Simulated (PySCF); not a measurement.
**Si₂H₆: electronic excitations at several levels of theory, part 1 of 2**

How much do the electronic excitations of Si₂H₆ (`[SiH3][SiH3]`) depend on the level of theory, and what does each level cost?

Programs: PySCF 2.14.0, with density-fitted response routines of our own. Each step states its level of theory. These are calculated values for one molecule in the gas phase, unless marked as measured. Atoms are numbered from 0 throughout.

**Experimental background.**

NIST CCCBDB Release 22 (SRD 101), experimental polarizabilities reports, for the gas: polarisability 9.41 Å³.

How close the calculation comes is told below.

## 1. Starting geometry

8 atoms, charge 0, multiplicity 1; geometry from: GFN2-xTB.

Bonds of the start (Å): Si0–Si1 2.31, Si0–H2 1.47, Si0–H3 1.47, Si0–H4 1.47, Si1–H5 1.47, Si1–H6 1.47, Si1–H7 1.47.

## 2. Optimising the geometry at PBE0-D3(BJ)/def2-SVP

What the job is given:

```
{"job": {"xc": "PBE0", "basis": "def2-SVP", "d3": "d3bj", "grid": 1, "kind": "geom"}, "charge": 0, "multiplicity": 1}
Si    -1.145680     0.121870    -0.022760
Si     1.148290    -0.106240     0.009350
H     -1.763580    -0.688770    -1.076040
H     -1.584760     1.500930    -0.253400
H     -1.764590    -0.299690     1.237510
H      1.556480    -1.425590     0.501690
H      1.815910     0.874090     0.871120
H      1.756040     0.042220    -1.316600
```

Output:

```text
step   0  E = -582.13532152  max force = 0.011992
step   1  E = -582.13854391  max force = 0.006282
step   2  E = -582.13871517  max force = 0.001958
step   3  E = -582.13874371  max force = 0.000216
step   4  E = -582.13875327  max force = 0.000624
step   5  E = -582.13879368  max force = 0.001582
step   6  E = -582.13881890  max force = 0.001292
step   7  E = -582.13883797  max force = 0.000347
step   8  E = -582.13884855  max force = 0.000368
optimisation converged
```

Run time: 15 s. Hardware: 1 thread, shared host.

The steps of the relaxation:

| step | energy from step 0 (eV) | largest force component (eV/Å) |
| --- | --- | --- |
| 0 | 0.0000 | 0.6167 |
| 1 | -0.0877 | 0.3230 |
| 2 | -0.0923 | 0.1007 |
| 3 | -0.0931 | 0.0111 |
| 4 | -0.0934 | 0.0321 |
| 5 | -0.0945 | 0.0813 |
| 6 | -0.0952 | 0.0664 |
| 7 | -0.0957 | 0.0178 |
| 8 | -0.0960 | 0.0189 |

Distances of close pairs at the start and the end, largest changes first:

| bond | before (Å) | after (Å) | change (Å) |
| --- | --- | --- | --- |
| Si0–Si1 | 2.306 | 2.344 | +0.038 |
| Si0–H3 | 1.466 | 1.496 | +0.030 |
| Si0–H2 | 1.466 | 1.495 | +0.030 |
| Si1–H6 | 1.466 | 1.496 | +0.030 |
| Si0–H4 | 1.466 | 1.496 | +0.030 |
| Si1–H7 | 1.466 | 1.496 | +0.030 |
| Si1–H5 | 1.466 | 1.495 | +0.029 |

The end geometry stands in the next job.

| at the end point | value |
| --- | --- |
| point group (found at 0.08 Å tolerance) | D3d |
| rotational constants (GHz, main isotopes) | 42.419, 5.051, 5.051 |
| dipole moment (D) | 0.02 |

## 3. Excited states and response: BHandHLYP/def2-SVPD

What the job is given:

```
{"job": {"kind": "uv", "xc": "BHandHLYP", "basis": "def2-SVPD", "ip": true}, "charge": 0, "multiplicity": 1}
Si    -1.164758     0.107036    -0.031645
Si     1.168592    -0.109455     0.019140
H     -1.757346    -0.831272    -1.034105
H     -1.533860     1.507078    -0.407419
H     -1.743885    -0.197155     1.313342
H      1.561412    -1.501235     0.399992
H      1.745143     0.842848     1.018205
H      1.742812     0.200976    -1.326640
```

Level: TDDFT BHandHLYP/def2-SVPD, vertical, gas phase, core orbitals frozen in the response.

Output:

```text
coarse grid: 6968 points
cycle   1  E = -582.3324439634  dE = -3.792e-01  |g| = 1.302e-01  |ddm| = 2.493e+00
cycle   2  E = -582.3399026892  dE = -7.459e-03  |g| = 3.727e-02  |ddm| = 3.880e-01
cycle   3  E = -582.3405139205  dE = -6.112e-04  |g| = 1.498e-02  |ddm| = 1.332e-01
cycle   4  E = -582.3406055440  dE = -9.162e-05  |g| = 7.188e-04  |ddm| = 3.420e-02
cycle   5  E = -582.3406058663  dE = -3.223e-07  |g| = 1.464e-04  |ddm| = 2.661e-03
final grid: 56088 points
cycle   6  E = -582.3873426638  dE = -1.170e-06  |g| = 2.318e-04  |ddm| = 1.203e-02
cycle   7  E = -582.3873426898  dE = -2.598e-08  |g| = 1.041e-04  |ddm| = 1.019e-03
cycle   8  E = -582.3873426941  dE = -4.254e-09  |g| = 1.576e-05  |ddm| = 2.546e-04
cycle   9  E = -582.3873426942  dE = -1.385e-10  |g| = 2.229e-06  |ddm| = 5.526e-05
converged SCF energy = -582.3873426942

Static polarisability (au): isotropic 60.435, principal 54.884 54.885 71.536

Singlet excitations
state   eV       nm        f      main configurations
  1   7.7169    160.7   0.03076   H->L+2 0.78, H->L+3 0.14
  2   7.7175    160.7   0.03076   H->L+3 0.78, H->L+2 0.14
  3   7.8791    157.4   0.00001   H->L 0.98
  4   8.1778    151.6   0.62823   H->L+1 0.95
  5   8.4752    146.3   0.00020   H->L+4 0.96
  6   8.4757    146.3   0.00001   H->L+5 0.96
  7   9.0324    137.3   0.00000   H-1->L+3 0.24, H-2->L+2 0.24, H-1->L+2 0.21
  8   9.1797    135.1   0.00270   H-1->L 0.89
  9   9.1804    135.1   0.00329   H-2->L 0.88
 10   9.1937    134.9   0.08273   H-1->L+1 0.37, H-2->L+1 0.24, H-1->L+3 0.11

Triplet excitations (Tamm-Dancoff, eV): 6.7044 6.7049 7.1687 7.4800
Vertical ionisation energy (delta-SCF) = 10.5553 eV
```

Wall time 11 s (1 thread, shared host).

Frontier orbitals and where they lie:

| orbital | eV | atoms |
| --- | --- | --- |
| HOMO−3 | -11.49 | Si1 24 %, Si0 24 %, H5 15 % |
| HOMO−2 | -10.79 | Si1 23 %, Si0 23 %, H7 14 % |
| HOMO−1 | -10.79 | Si0 23 %, Si1 23 %, H3 17 % |
| HOMO | -9.41 | Si1 35 %, Si0 35 %, H3 5 % |
| LUMO | 0.89 | Si1 34 %, Si0 34 %, H3 6 % |
| LUMO+1 | 0.96 | Si0 28 %, Si1 28 %, H5 8 % |
| LUMO+2 | 1.27 | Si0 31 %, Si1 31 %, H4 9 % |

With each of the 10 states as a Gaussian band of 0.4 eV half-width at 1/e, the curve within the window shown has maxima at 152 nm (ε 26,000), 135 nm (ε 3,600) L/(mol cm). Beyond the last state computed it falls off for lack of states. The curve at chosen wavelengths:

nm, ε (L/mol/cm) and a bar:
```
      131       2040 ##
      133       3080 ###
      134       3436 ####
      136       3613 ####
      138       3254 ###
      140       3115 ###
      141       3458 ####
      143       5562 ######
      145       9875 ###########
      146      12725 ##############
      148      18886 ######################
      150      23934 ###########################
      152      26106 ##############################
      153      25886 ##############################
      155      23174 ###########################
      157      18593 #####################
      159      13645 ###############
      160      11384 #############
      162       7617 ########
      164       4908 #####
      165       3900 ####
      167       2417 ##
      169       1457 #
      171        848 #
      172        637 
      174        346
```

Ground-state properties from the same run:

| property | computed | measured |
| --- | --- | --- |
| dipole moment (D) | 0.02 | – |
| polarisability (Å³) | 8.96 | 9.41 |
| HOMO–LUMO gap (eV) | 10.30 | – |
| −ε(HOMO) (eV) | 9.41 | – |

Measured: gas; NIST CCCBDB Release 22 (SRD 101), experimental polarizabilities.

## 4. Ultraviolet spectrum: CAM-B3LYP/def2-SVPD

Same as in step 3 but for these lines:

```diff
@@ -1,2 +1,2 @@
-{"job": {"kind": "uv", "xc": "BHandHLYP", "basis": "def2-SVPD", "ip": true}, "charge": 0, "multiplicity": 1}
+{"job": {"kind": "uv", "xc": "CAM-B3LYP", "basis": "def2-SVPD", "ip": true}, "charge": 0, "multiplicity": 1}
 Si    -1.164758     0.107036    -0.031645
```

Level: TDDFT CAM-B3LYP/def2-SVPD, vertical, gas phase, core orbitals frozen in the response.

Output:

```text
coarse grid: 6968 points
cycle   1  E = -582.3123151491  dE = -3.746e-01  |g| = 1.289e-01  |ddm| = 2.558e+00
cycle   2  E = -582.3186016783  dE = -6.287e-03  |g| = 4.313e-02  |ddm| = 3.156e-01
cycle   3  E = -582.3193655388  dE = -7.639e-04  |g| = 1.372e-02  |ddm| = 1.259e-01
cycle   4  E = -582.3194441040  dE = -7.857e-05  |g| = 8.673e-04  |ddm| = 3.710e-02
cycle   5  E = -582.3194445922  dE = -4.881e-07  |g| = 1.786e-04  |ddm| = 3.288e-03
final grid: 56088 points
cycle   6  E = -582.3930896916  dE = -1.640e-06  |g| = 2.329e-04  |ddm| = 9.920e-03
cycle   7  E = -582.3930897136  dE = -2.194e-08  |g| = 6.044e-05  |ddm| = 1.161e-03
cycle   8  E = -582.3930897151  dE = -1.546e-09  |g| = 2.470e-05  |ddm| = 2.136e-04
cycle   9  E = -582.3930897154  dE = -2.566e-10  |g| = 2.840e-06  |ddm| = 5.216e-05
converged SCF energy = -582.3930897154

Static polarisability (au): isotropic 61.785, principal 56.007 56.008 73.341

Singlet excitations
state   eV       nm        f      main configurations
  1   7.5788    163.6   0.02523   H->L+2 0.69, H->L+3 0.21
  2   7.5794    163.6   0.02524   H->L+3 0.69, H->L+2 0.22
  3   7.6876    161.3   0.00004   H->L 0.97
  4   8.0287    154.4   0.57700   H->L+1 0.93
  5   8.2740    149.8   0.00029   H->L+4 0.97
  6   8.2744    149.8   0.00001   H->L+5 0.97
  7   8.7337    142.0   0.00000   H-1->L+3 0.25, H-2->L+2 0.25, H-1->L+2 0.21
  8   8.9012    139.3   0.02219   H-1->L 0.62, H-1->L+1 0.19
  9   8.9017    139.3   0.02328   H-2->L 0.60, H-2->L+1 0.20
 10   8.9058    139.2   0.05601   H-1->L+1 0.31, H-2->L+1 0.22, H-1->L 0.21

Triplet excitations (Tamm-Dancoff, eV): 6.6355 6.6359 7.0442 7.3025
Vertical ionisation energy (delta-SCF) = 10.6045 eV
```

Wall time 12 s (1 thread, shared host).

This run: HOMO -9.67 eV, LUMO 1.04 eV; lowest singlet 7.58 eV.

## 5. Ultraviolet spectrum: wB97X-D/def2-SVPD

Same as in step 4 but for these lines:

```diff
@@ -1,2 +1,2 @@
-{"job": {"kind": "uv", "xc": "CAM-B3LYP", "basis": "def2-SVPD", "ip": true}, "charge": 0, "multiplicity": 1}
+{"job": {"kind": "uv", "xc": "wB97X-D", "basis": "def2-SVPD", "ip": true}, "charge": 0, "multiplicity": 1}
 Si    -1.164758     0.107036    -0.031645
```

With the program's defaults for keys left out, this is: TDDFT wB97X-D/def2-SVPD, vertical, gas phase, core orbitals frozen in the response.

Output:

```text
coarse grid: 6968 points
cycle   1  E = -582.3012273911  dE = -3.969e-01  |g| = 1.298e-01  |ddm| = 2.535e+00
cycle   2  E = -582.3081303596  dE = -6.903e-03  |g| = 4.097e-02  |ddm| = 3.597e-01
cycle   3  E = -582.3088930554  dE = -7.627e-04  |g| = 1.301e-02  |ddm| = 1.451e-01
cycle   4  E = -582.3089778200  dE = -8.476e-05  |g| = 1.239e-03  |ddm| = 5.956e-02
cycle   5  E = -582.3089792881  dE = -1.468e-06  |g| = 2.847e-04  |ddm| = 8.145e-03
final grid: 56088 points
cycle   6  E = -582.3866715404  dE = -1.544e-05  |g| = 1.272e-03  |ddm| = 4.844e-02
cycle   7  E = -582.3866719601  dE = -4.196e-07  |g| = 3.002e-04  |ddm| = 6.449e-03
cycle   8  E = -582.3866719972  dE = -3.712e-08  |g| = 1.013e-04  |ddm| = 1.215e-03
cycle   9  E = -582.3866720017  dE = -4.446e-09  |g| = 1.496e-05  |ddm| = 4.003e-04
cycle  10  E = -582.3866720018  dE = -1.731e-10  |g| = 2.997e-06  |ddm| = 4.956e-05
converged SCF energy = -582.3866720018

Static polarisability (au): isotropic 61.923, principal 56.060 56.092 73.618

Singlet excitations
state   eV       nm        f      main configurations
  1   7.5640    163.9   0.02433   H->L+2 0.91
  2   7.5836    163.5   0.02384   H->L+3 0.91
  3   7.8526    157.9   0.00000   H->L 0.96
  4   8.1127    152.8   0.56630   H->L+1 0.91
  5   8.3523    148.4   0.00043   H->L+4 0.91
  6   8.3531    148.4   0.00004   H->L+5 0.91
  7   8.6641    143.1   0.00000   H-1->L+2 0.37, H-2->L+3 0.37, H-2->L+2 0.09
  8   8.9356    138.8   0.07410   H-2->L+1 0.36, H-2->L+2 0.12, H-1->L+3 0.12
  9   8.9361    138.7   0.07425   H-1->L+1 0.36, H-1->L+2 0.12, H-2->L+3 0.12
 10   9.0129    137.6   0.00017   H-1->L 0.73, H-2->L 0.14

Triplet excitations (Tamm-Dancoff, eV): 6.6526 6.6893 7.2160 7.4821
Vertical ionisation energy (delta-SCF) = 10.5819 eV
```

Wall time 11 s (1 thread, shared host).

In short: HOMO -10.21 eV, LUMO 1.88 eV; lowest singlet 7.56 eV.

## 6. Ultraviolet spectrum: LC-wPBE/def2-SVPD

Same as in step 5 but for these lines:

```diff
@@ -1,2 +1,2 @@
-{"job": {"kind": "uv", "xc": "wB97X-D", "basis": "def2-SVPD", "ip": true}, "charge": 0, "multiplicity": 1}
+{"job": {"kind": "uv", "xc": "LC-wPBE", "basis": "def2-SVPD", "ip": true}, "charge": 0, "multiplicity": 1}
 Si    -1.164758     0.107036    -0.031645
```

Method: TDDFT LC-wPBE/def2-SVPD, vertical, gas phase, core orbitals frozen in the response.

Output:

```text
coarse grid: 6968 points
cycle   1  E = -582.0989831499  dE = -4.233e-01  |g| = 1.624e-01  |ddm| = 2.554e+00
cycle   2  E = -582.1116993993  dE = -1.272e-02  |g| = 4.592e-02  |ddm| = 3.378e-01
cycle   3  E = -582.1128026443  dE = -1.103e-03  |g| = 1.522e-02  |ddm| = 1.721e-01
cycle   4  E = -582.1129310625  dE = -1.284e-04  |g| = 1.804e-03  |ddm| = 7.146e-02
cycle   5  E = -582.1129342373  dE = -3.175e-06  |g| = 4.384e-04  |ddm| = 1.175e-02
final grid: 56088 points
cycle   6  E = -582.2093355688  dE = -1.010e-05  |g| = 1.216e-03  |ddm| = 2.080e-02
cycle   7  E = -582.2093362118  dE = -6.430e-07  |g| = 3.794e-04  |ddm| = 2.821e-03
cycle   8  E = -582.2093362838  dE = -7.200e-08  |g| = 1.147e-04  |ddm| = 1.025e-03
cycle   9  E = -582.2093362974  dE = -1.369e-08  |g| = 1.851e-05  |ddm| = 5.425e-04
cycle  10  E = -582.2093362905  dE =  6.926e-09  |g| = 3.345e-06  |ddm| = 6.917e-05
cycle  11  E = -582.2093362905  dE = -1.080e-11  |g| = 4.619e-07  |ddm| = 1.467e-05
converged SCF energy = -582.2093362905

Static polarisability (au): isotropic 60.541, principal 55.084 55.086 71.453

Singlet excitations
state   eV       nm        f      main configurations
  1   7.7514    160.0   0.02764   H->L+2 0.78, H->L+3 0.12
  2   7.7520    159.9   0.02764   H->L+3 0.78, H->L+2 0.12
  3   8.2746    149.8   0.00001   H->L 0.92
  4   8.5239    145.5   0.69137   H->L+1 0.87
  5   8.6667    143.1   0.00085   H->L+5 0.59, H->L+4 0.36
  6   8.6669    143.1   0.00140   H->L+4 0.59, H->L+5 0.36
  7   9.0000    137.8   0.00000   H-1->L+3 0.21, H-2->L+2 0.21, H-1->L+2 0.21
  8   9.2436    134.1   0.06980   H-2->L+1 0.21, H-1->L+3 0.20, H-2->L+2 0.20
  9   9.2441    134.1   0.07031   H-1->L+1 0.21, H-1->L+2 0.20, H-2->L+3 0.20
 10   9.2790    133.6   0.00096   H-3->L+3 0.21, H-4->L+2 0.21, H-1->L+5 0.20

Triplet excitations (Tamm-Dancoff, eV): 6.6346 6.6350 7.2420 7.7539
Vertical ionisation energy (delta-SCF) = 10.6767 eV
```

Wall time 15 s (1 thread, shared host).

In short: HOMO -11.00 eV, LUMO 2.04 eV; lowest singlet 7.75 eV.

## 7. Ultraviolet spectrum: PBE0/6-31G*

Same as in step 6 but for these lines:

```diff
@@ -1,2 +1,2 @@
-{"job": {"kind": "uv", "xc": "LC-wPBE", "basis": "def2-SVPD", "ip": true}, "charge": 0, "multiplicity": 1}
+{"job": {"kind": "uv", "xc": "PBE0", "basis": "6-31G*"}, "charge": 0, "multiplicity": 1}
 Si    -1.164758     0.107036    -0.031645
```

Level: TDDFT PBE0/6-31G*, vertical, gas phase, core orbitals frozen in the response.

Output:

```text
coarse grid: 6968 points
cycle   1  E = -582.3096248049  dE = -3.317e-01  |g| = 7.250e-02  |ddm| = 2.133e+00
cycle   2  E = -582.3113814964  dE = -1.757e-03  |g| = 1.702e-02  |ddm| = 1.201e-01
cycle   3  E = -582.3114792942  dE = -9.780e-05  |g| = 9.739e-03  |ddm| = 3.991e-02
cycle   4  E = -582.3115180499  dE = -3.876e-05  |g| = 4.978e-04  |ddm| = 1.457e-02
cycle   5  E = -582.3115181723  dE = -1.224e-07  |g| = 9.330e-05  |ddm| = 1.149e-03
final grid: 56088 points
cycle   6  E = -582.2799938581  dE = -1.971e-06  |g| = 2.416e-04  |ddm| = 3.880e-03
cycle   7  E = -582.2799938845  dE = -2.639e-08  |g| = 1.189e-04  |ddm| = 6.350e-04
cycle   8  E = -582.2799938899  dE = -5.317e-09  |g| = 2.599e-05  |ddm| = 2.192e-04
cycle   9  E = -582.2799938901  dE = -2.841e-10  |g| = 6.558e-06  |ddm| = 4.769e-05
converged SCF energy = -582.2799938901

Static polarisability (au): isotropic 49.898, principal 43.870 43.874 61.949

Singlet excitations
state   eV       nm        f      main configurations
  1   7.7705    159.6   0.02161   H->L 0.90
  2   7.7711    159.5   0.02162   H->L+1 0.90
  3   8.2711    149.9   0.55921   H->L+2 0.84
  4   8.7562    141.6   0.00000   H-1->L+1 0.41, H-2->L 0.41, H-1->L 0.09
  5   8.9561    138.4   0.01693   H-1->L+2 0.81, H-2->L+2 0.09
  6   8.9567    138.4   0.01694   H-2->L+2 0.81, H-1->L+2 0.09
  7   9.3373    132.8   0.11308   H-1->L 0.40, H-2->L+1 0.40
  8   9.3379    132.8   0.11289   H-1->L+1 0.39, H-2->L 0.39
  9   9.3585    132.5   0.00020   H-4->L 0.46, H-3->L+1 0.46
 10   9.4281    131.5   0.00001   H->L+4 0.96

Triplet excitations (Tamm-Dancoff, eV): 6.8416 6.8421 6.9524 7.9293
```

Wall time 3.1 s (1 thread, shared host).

Key values: HOMO -8.34 eV, LUMO 0.69 eV; lowest singlet 7.77 eV.

## 8. Excited states and response: PBE0/def2-SVP

Same as in step 7 but for these lines:

```diff
@@ -1,2 +1,2 @@
-{"job": {"kind": "uv", "xc": "PBE0", "basis": "6-31G*"}, "charge": 0, "multiplicity": 1}
+{"job": {"kind": "uv", "xc": "PBE0", "basis": "def2-SVP"}, "charge": 0, "multiplicity": 1}
 Si    -1.164758     0.107036    -0.031645
```

Method: TDDFT PBE0/def2-SVP, vertical, gas phase, core orbitals frozen in the response.

Output:

```text
coarse grid: 6968 points
cycle   1  E = -582.0603820697  dE = -3.355e-01  |g| = 9.098e-02  |ddm| = 2.296e+00
cycle   2  E = -582.0625608466  dE = -2.179e-03  |g| = 3.353e-02  |ddm| = 1.534e-01
cycle   3  E = -582.0629489981  dE = -3.882e-04  |g| = 1.271e-02  |ddm| = 6.407e-02
cycle   4  E = -582.0630137268  dE = -6.473e-05  |g| = 5.058e-04  |ddm| = 1.782e-02
cycle   5  E = -582.0630138749  dE = -1.480e-07  |g| = 1.015e-04  |ddm| = 1.553e-03
final grid: 56088 points
cycle   6  E = -582.1343260743  dE = -2.345e-06  |g| = 2.748e-04  |ddm| = 9.781e-03
cycle   7  E = -582.1343260992  dE = -2.481e-08  |g| = 1.408e-04  |ddm| = 9.442e-04
cycle   8  E = -582.1343261073  dE = -8.103e-09  |g| = 3.467e-05  |ddm| = 2.341e-04
cycle   9  E = -582.1343261077  dE = -4.795e-10  |g| = 3.050e-06  |ddm| = 6.803e-05
converged SCF energy = -582.1343261077

Static polarisability (au): isotropic 55.030, principal 50.092 50.096 64.901

Singlet excitations
state   eV       nm        f      main configurations
  1   7.6636    161.8   0.02458   H->L 0.91
  2   7.6642    161.8   0.02458   H->L+1 0.91
  3   8.5498    145.0   0.00000   H-1->L+1 0.38, H-2->L 0.38, H-1->L 0.12
  4   8.6155    143.9   0.20822   H->L+2 0.66, H-1->L 0.13, H-2->L+1 0.12
  5   9.0030    137.7   0.00009   H->L+3 0.96
  6   9.0144    137.5   0.12661   H-2->L+1 0.36, H-1->L 0.36, H-1->L+2 0.10
  7   9.0146    137.5   0.12690   H-2->L 0.36, H-1->L+1 0.36, H-2->L+2 0.10
  8   9.0400    137.2   0.00007   H->L+4 0.99
  9   9.0407    137.1   0.00031   H->L+5 0.98
 10   9.1492    135.5   0.00001   H-4->L 0.44, H-3->L+1 0.44

Triplet excitations (Tamm-Dancoff, eV): 6.6042 6.6047 7.1999 7.7015
```

It took 3.8 s on 1 thread, shared host.

This run: HOMO -8.44 eV, LUMO 0.48 eV; lowest singlet 7.66 eV.

## 9. Excited states and response: PBE0/def2-TZVP

Same as in step 8 but for these lines:

```diff
@@ -1,2 +1,2 @@
-{"job": {"kind": "uv", "xc": "PBE0", "basis": "def2-SVP"}, "charge": 0, "multiplicity": 1}
+{"job": {"kind": "uv", "xc": "PBE0", "basis": "def2-TZVP"}, "charge": 0, "multiplicity": 1}
 Si    -1.164758     0.107036    -0.031645
```

Method: TDDFT PBE0/def2-TZVP, vertical, gas phase, core orbitals frozen in the response.

Output:

```text
coarse grid: 6968 points
cycle   1  E = -582.3362308909  dE = -3.377e-01  |g| = 1.271e-01  |ddm| = 1.857e+00
cycle   2  E = -582.3387869686  dE = -2.556e-03  |g| = 5.106e-02  |ddm| = 1.152e-01
cycle   3  E = -582.3390715490  dE = -2.846e-04  |g| = 1.098e-02  |ddm| = 3.445e-02
cycle   4  E = -582.3391027811  dE = -3.123e-05  |g| = 3.393e-03  |ddm| = 1.327e-02
cycle   5  E = -582.3391075945  dE = -4.813e-06  |g| = 1.683e-04  |ddm| = 4.152e-03
final grid: 56088 points
cycle   6  E = -582.3381480742  dE = -5.057e-06  |g| = 8.053e-04  |ddm| = 6.073e-03
cycle   7  E = -582.3381481317  dE = -5.751e-08  |g| = 5.236e-04  |ddm| = 9.657e-04
cycle   8  E = -582.3381481747  dE = -4.301e-08  |g| = 4.205e-05  |ddm| = 4.226e-04
cycle   9  E = -582.3381481753  dE = -5.907e-10  |g| = 2.136e-05  |ddm| = 6.152e-05
converged SCF energy = -582.3381481753

Static polarisability (au): isotropic 59.747, principal 53.835 53.838 71.569

Singlet excitations
state   eV       nm        f      main configurations
  1   7.3961    167.6   0.02224   H->L 0.90
  2   7.3966    167.6   0.02224   H->L+1 0.90
  3   7.9409    156.1   0.45623   H->L+2 0.86
  4   8.0718    153.6   0.00001   H->L+3 0.97
  5   8.3252    148.9   0.00015   H->L+4 0.99
  6   8.3256    148.9   0.00000   H->L+5 0.99
  7   8.3478    148.5   0.00000   H-1->L+1 0.40, H-2->L 0.40, H-1->L 0.09
  8   8.6870    142.7   0.07530   H-1->L+2 0.24, H-1->L+1 0.16, H-2->L 0.16
  9   8.6873    142.7   0.07534   H-2->L+2 0.24, H-1->L 0.16, H-2->L+1 0.16
 10   8.7996    140.9   0.00126   H-1->L+2 0.61, H-1->L 0.13, H-2->L+1 0.13

Triplet excitations (Tamm-Dancoff, eV): 6.2862 6.2867 6.8253 7.4429
```

It took 6.8 s on 1 thread, shared host.

This run: HOMO -8.38 eV, LUMO 0.28 eV; lowest singlet 7.40 eV.

## 10. Excited states and response: PBE0/aug-cc-pVDZ

Same as in step 9 but for these lines:

```diff
@@ -1,2 +1,2 @@
-{"job": {"kind": "uv", "xc": "PBE0", "basis": "def2-TZVP"}, "charge": 0, "multiplicity": 1}
+{"job": {"kind": "uv", "xc": "PBE0", "basis": "aug-cc-pVDZ"}, "charge": 0, "multiplicity": 1}
 Si    -1.164758     0.107036    -0.031645
```

Level: TDDFT PBE0/aug-cc-pVDZ, vertical, gas phase, core orbitals frozen in the response.

Output:

```text
coarse grid: 6968 points
cycle   1  E = -582.3036132863  dE = -3.016e-01  |g| = 8.426e-02  |ddm| = 5.077e+00
cycle   2  E = -582.3056899024  dE = -2.077e-03  |g| = 2.633e-02  |ddm| = 4.688e-01
cycle   3  E = -582.3059170323  dE = -2.271e-04  |g| = 1.259e-02  |ddm| = 1.247e-01
cycle   4  E = -582.3059837219  dE = -6.669e-05  |g| = 6.751e-04  |ddm| = 4.102e-02
cycle   5  E = -582.3059839700  dE = -2.482e-07  |g| = 9.308e-05  |ddm| = 5.227e-03
final grid: 56088 points
cycle   6  E = -582.3160455047  dE = -2.410e-06  |g| = 4.959e-04  |ddm| = 4.543e-02
cycle   7  E = -582.3160455489  dE = -4.414e-08  |g| = 3.172e-04  |ddm| = 3.706e-03
cycle   8  E = -582.3160455891  dE = -4.021e-08  |g| = 4.063e-05  |ddm| = 1.131e-03
cycle   9  E = -582.3160455898  dE = -7.419e-10  |g| = 3.982e-06  |ddm| = 1.555e-04
converged SCF energy = -582.3160455898

Static polarisability (au): isotropic 63.638, principal 57.473 57.476 75.965

Singlet excitations
state   eV       nm        f      main configurations
  1   7.2139    171.9   0.00007   H->L 0.98
  2   7.4676    166.0   0.02065   H->L+2 0.90
  3   7.4680    166.0   0.02064   H->L+3 0.90
  4   7.5378    164.5   0.43294   H->L+1 0.95
  5   7.8855    157.2   0.00002   H->L+4 0.97
  6   7.8860    157.2   0.00000   H->L+5 0.97
  7   8.3269    148.9   0.06433   H->L+6 0.73, H-2->L+1 0.11
  8   8.3271    148.9   0.06442   H->L+7 0.73, H-1->L+1 0.12
  9   8.3365    148.7   0.00003   H-1->L 0.97
 10   8.3366    148.7   0.00003   H-2->L 0.96

Triplet excitations (Tamm-Dancoff, eV): 6.4657 6.4661 6.7210 6.9250
```

Run time: 7.2 s. Hardware: 1 thread, shared host.

In short: HOMO -8.38 eV, LUMO -0.12 eV; lowest singlet 7.21 eV.

(Continued in part 2 of 2.)
